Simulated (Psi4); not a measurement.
**C3H6S (propylene sulfide): r2SCAN/6-31G(d) (spherical functions)**

What is the vertical ionisation energy of C3H6S (propylene sulfide) at r2SCAN/6-31G* (spherical functions)? 

The calculation is run with Psi4 1.11.

3 further runs of the same task are left out: 3 set aside as unsound or not needed.

**What was measured.**

NIST CCCBDB quotes, for the gas: dipole moment 1.95 D.

The runs below are set against these values where they give the same quantity.

### 1 The molecule

C3H6S: 10 atoms, total charge 0, spin state singlet. As SMILES, `CC1CS1`. The coordinates come from a PBE0-D4/def2-TZVP relaxation.

Bond lengths: C1–C2 1.500 Å, C2–C3 1.478 Å, C2–S4 1.812 Å, C3–S4 1.804 Å, C1–H5 1.092 Å, C1–H6 1.092 Å, C1–H7 1.095 Å, C2–H8 1.087 Å, C3–H9 1.085 Å, C3–H10 1.084 Å. Some angles: C1–C2–C3 120.3°, C1–C2–S4 118.6°, C3–C2–S4 65.6°, C2–C3–S4 66.2°, C2–S4–C3 48.2°, C1–C2–H8 115.2°, C3–C2–H8 115.5°, S4–C2–H8 112.5°, C2–C1–H5 111.2°, C2–C1–H6 110.6°.

### 2 Energy and forces at r2SCAN/6-31G(d) (spherical functions)

The input, job.py:

```python
import psi4

psi4.set_memory('2200 MB')
psi4.set_num_threads(1)
psi4.set_output_file('c3h6s.out', False)

molecule = psi4.geometry("""
0 1
C
C 1 1.499546
C 2 1.47785 1 120.31696
S 3 1.804201 2 66.15199 1 110.0621
H 1 1.091535 2 111.18224 3 -155.52241
H 1 1.091598 5 108.14644 2 -121.58094
H 1 1.094948 5 108.00361 6 -117.39216
H 2 1.086585 3 115.47438 4 -104.44193
H 3 1.085265 2 117.39978 8 148.38839
H 3 1.084353 9 114.94147 2 146.99818
units angstrom
symmetry c1
""")

options = {'puream': True, 'e_convergence': 1e-09, 'd_convergence': 1e-08, 'scf_type': 'pk', 'dft_radial_points': 99, 'dft_spherical_points': 590}
psi4.set_options(options)

e, wfn = psi4.gradient("r2scan/6-31G*", return_wfn=True)
print('gradient / Eh bohr^-1')
print(e.np.round(6))
print(f'energy = {wfn.energy():.10f} Eh')
for k, v in sorted(psi4.core.scalar_variables().items()):
    print(f'{k:45s} {v:18.10f}')
```

Command:

```
$ python job.py
```

c3h6s.out, cut to the lines that bear on the results:

```text
[...]
  Running in c1 symmetry.
[...]
  Nuclear repulsion =  161.000944724794380
[...]
  Multiplicity = 1
[...]
  Nalpha       = 20
  Nbeta        = 20
[...]
    Number of basis functions: 72
[...]
   @RKS iter   1:  -515.66150293889075    2.33723e-02   1.04914e-02 DIIS/ADIIS
[...]
   @RKS iter  12:  -515.97511589315809   -5.45697e-12   3.38985e-09 DIIS
[...]
    Orbital Energies [Eh]
    ---------------------
    Doubly Occupied:
       1A    -88.521139     2A    -10.088795     3A    -10.078254
       4A    -10.041595     5A     -7.834338     6A     -5.781620
       7A     -5.777956     8A     -5.769646     9A     -0.841826
      10A     -0.694267    11A     -0.583804    12A     -0.549490
      13A     -0.459398    14A     -0.416107    15A     -0.391537
      16A     -0.365490    17A     -0.340959    18A     -0.289726
      19A     -0.276672    20A     -0.196077
[...]
  @RKS Final Energy:  -515.97511589315809
   => Energetics <=
    Nuclear Repulsion Energy =            161.0009447247943797
    One-Electron Energy =               -1026.9971787465897251
    Two-Electron Energy =                 394.1646225675499409
    DFT Exchange-Correlation Energy =     -44.1435044389127071
    Empirical Dispersion Energy =           0.0000000000000000
    VV10 Nonlocal Energy =                  0.0000000000000000
    Total Energy =                       -515.9751158931580903
[...]
 Multipole Moments:
 ------------------------------------------------------------------------------------
     Multipole            Electronic (a.u.)      Nuclear  (a.u.)        Total (a.u.)
 ------------------------------------------------------------------------------------
 L = 1.  Multiply by 2.5417464519 to convert [e a0] to [Debye]
 Dipole X            :          3.8665677           -4.6819861           -0.8154184
 Dipole Y            :          0.2056263           -0.3068471           -0.1012208
 Dipole Z            :          3.9464077           -4.2951871           -0.3487794
 Magnitude           :                                                    0.8926365
[...]
  -Total Gradient:
     Atom            X                  Y                   Z
    ------   -----------------  -----------------  -----------------
       1        0.000106110065     0.000171227569     0.002455796828
       2        0.004467947982    -0.002930155095     0.001052452377
       3        0.003797580163     0.003625271085    -0.000269287060
       4       -0.013500072142    -0.002162382100    -0.004398679894
       5       -0.001234651494    -0.002435241176     0.001098045046
       6       -0.001526972309     0.002116989542     0.001180335467
       7        0.002849930327     0.000268402424     0.000896578405
       8        0.002175775184    -0.002607207550    -0.001033906051
       9        0.000224795774     0.003255661862     0.001678239352
      10        0.002195029883     0.000578296150    -0.002822139158
[...]
```

The script printed:

```text
gradient / Eh bohr^-1
[[ 0.000106  0.000171  0.002456]
 [ 0.004468 -0.00293   0.001052]
 [ 0.003798  0.003625 -0.000269]
 [-0.0135   -0.002162 -0.004399]
 [-0.001235 -0.002435  0.001098]
 [-0.001527  0.002117  0.00118 ]
 [ 0.00285   0.000268  0.000897]
 [ 0.002176 -0.002607 -0.001034]
 [ 0.000225  0.003256  0.001678]
 [ 0.002195  0.000578 -0.002822]]
energy = -515.9751158932 Eh
CURRENT ENERGY                                   -515.9751158932
CURRENT REFERENCE ENERGY                         -515.9751158932
DD SOLVATION ENERGY                                 0.0000000000
DFT FUNCTIONAL TOTAL ENERGY                      -515.9751158932
DFT TOTAL ENERGY                                 -515.9751158932
DFT VV10 ENERGY                                     0.0000000000
DFT XC ENERGY                                     -44.1435044389
GRID ELECTRONS ALPHA                               19.9999982180
GRID ELECTRONS BETA                                19.9999982180
GRID ELECTRONS TOTAL                               39.9999964361
NUCLEAR REPULSION ENERGY                          161.0009447248
ONE-ELECTRON ENERGY                             -1026.9971787466
PCM POLARIZATION ENERGY                             0.0000000000
PE ENERGY                                           0.0000000000
SCF ITERATION ENERGY                             -515.9751158932
SCF ITERATIONS                                     12.0000000000
SCF TOTAL ENERGY                                 -515.9751158932
TWO-ELECTRON ENERGY                               394.1646225675
XC GRID RADIAL POINTS                              99.0000000000
XC GRID SPHERICAL POINTS                          590.0000000000
XC GRID TOTAL POINTS                           547359.0000000000
```

It took 34 s on 1 thread of Intel Xeon 6975P-C (Granite Rapids), shared host; peak memory 1.6 GiB.

### 3 The doublet cation, same level

The input, input.in:

```
memory 2.2 GB

molecule geom {
  1 2
  C
  C 1 1.499546
  C 2 1.47785 1 120.31696
  S 3 1.804201 2 66.15199 1 110.0621
  H 1 1.091535 2 111.18224 3 -155.52241
  H 1 1.091598 5 108.14644 2 -121.58094
  H 1 1.094948 5 108.00361 6 -117.39216
  H 2 1.086585 3 115.47438 4 -104.44193
  H 3 1.085265 2 117.39978 8 148.38839
  H 3 1.084353 9 114.94147 2 146.99818
  units angstrom
  symmetry c1
}

set globals {
  basis                6-31G*
  reference            uks
  puream               true
  e_convergence        1e-09
  d_convergence        1e-08
  scf_type             pk
  dft_radial_points    99
  dft_spherical_points 590
  maxiter              100
}

e_tot, wfn = gradient("r2scan", return_wfn=True)
oeprop(wfn, "LOWDIN_CHARGES", "MULLIKEN_CHARGES", "QUADRUPOLE")
print_variables()
```

Command:

```
$ psi4 input.in input.out -n 1
```

input.out, cut to the lines that bear on the results:

```text
[...]
  Running in c1 symmetry.
[...]
  Nuclear repulsion =  161.000944724794380
[...]
  Multiplicity = 2
[...]
  Nalpha       = 20
  Nbeta        = 19
[...]
    Number of basis functions: 72
[...]
   @UKS iter   1:  -515.34606430550616    3.38811e-01   1.04692e-02 ADIIS/DIIS
[...]
   @UKS iter  14:  -515.65633418631637   -5.00222e-12   7.26078e-09 DIIS
[...]
   @S^2 Observed:                7.562815783E-01
[...]
  @UKS Final Energy:  -515.65633418631637
   => Energetics <=
    Nuclear Repulsion Energy =            161.0009447247943797
    One-Electron Energy =               -1016.6577883946806651
    Two-Electron Energy =                 383.8381112726091260
    DFT Exchange-Correlation Energy =     -43.8376017890392902
    Empirical Dispersion Energy =           0.0000000000000000
    VV10 Nonlocal Energy =                  0.0000000000000000
    Total Energy =                       -515.6563341863163714
[...]
  -Total Gradient:
     Atom            X                  Y                   Z
    ------   -----------------  -----------------  -----------------
       1       -0.012249450995    -0.002461833192     0.006839330766
       2        0.020674555544     0.003206441333     0.004658239182
       3        0.008664090834    -0.003381692735     0.005210182669
       4       -0.011078582337     0.000819162435    -0.005264908763
       5        0.000192798815    -0.002207059163     0.001155577093
       6        0.000067408259     0.002399285792     0.003343912273
       7        0.002743434547     0.000725973892    -0.003888116416
       8       -0.002142473806    -0.006616528408    -0.004533103363
       9       -0.005150100513     0.006441249468     0.000345745281
      10       -0.001366108214     0.001094079453    -0.007804621420
[...]
  Mulliken Charges: (a.u.)
   Center  Symbol    Alpha    Beta     Spin     Total
       1     C     3.28753  3.26386  0.02368 -0.55139
       2     C     3.13297  3.17296 -0.03999 -0.30593
       3     C     3.22418  3.27016 -0.04598 -0.49435
       4     S     8.17910  7.18748  0.99163  0.63342
       5     H     0.36950  0.37126 -0.00176  0.25923
       6     H     0.38739  0.38824 -0.00085  0.22436
       7     H     0.36530  0.35839  0.00690  0.27631
       8     H     0.35277  0.33178  0.02099  0.31545
       9     H     0.35173  0.33058  0.02115  0.31770
      10     H     0.34952  0.32529  0.02423  0.32519
[...]
```

Run time: 55 s. Hardware: 1 thread of Intel Xeon 6975P-C (Granite Rapids), shared host; peak memory 1.6 GiB.

### 4 Summary of results

At r2SCAN/6-31G* (spherical functions):

| quantity | value |
| --- | --- |
| singlet C3H6S: total energy | -515.97512 Eh |
| singlet C3H6S: dipole moment | 2.27 D |
| singlet C3H6S: HOMO energy | -5.34 eV |
| singlet C3H6S: LUMO energy | -0.18 eV |
| singlet C3H6S: HOMO–LUMO gap | 5.15 eV |
| singlet C3H6S: largest force on an atom | 0.739 eV/Å |
| doublet cation: total energy | -515.65633 Eh |
| doublet cation: HOMO energy (highest over α and β) | -13.92 eV |
| doublet cation: LUMO energy (lowest over α and β) | -11.73 eV |
| doublet cation: ⟨S²⟩ | 0.756 |
| doublet cation: largest force on an atom | 1.102 eV/Å |
| vertical ionisation energy (to the doublet cation) | 8.674 eV |

What this shows: The vertical ionisation energy comes to 8.67 eV (200 kcal/mol). The largest force (singlet C3H6S) is 0.74 eV/Å: the shape isn't a stationary point for this species at this level. The negative HOMO energy of the first species, 5.34 eV, lies 3.34 eV below that difference. At r2SCAN/6-31G*: The measured dipole moment is 1.95 D (NIST CCCBDB); the computed value is 0.32 D (16 %) too high. Mulliken charges (doublet cation) run from -0.55 on C1 to +0.63 on S4; they depend strongly on the basis.
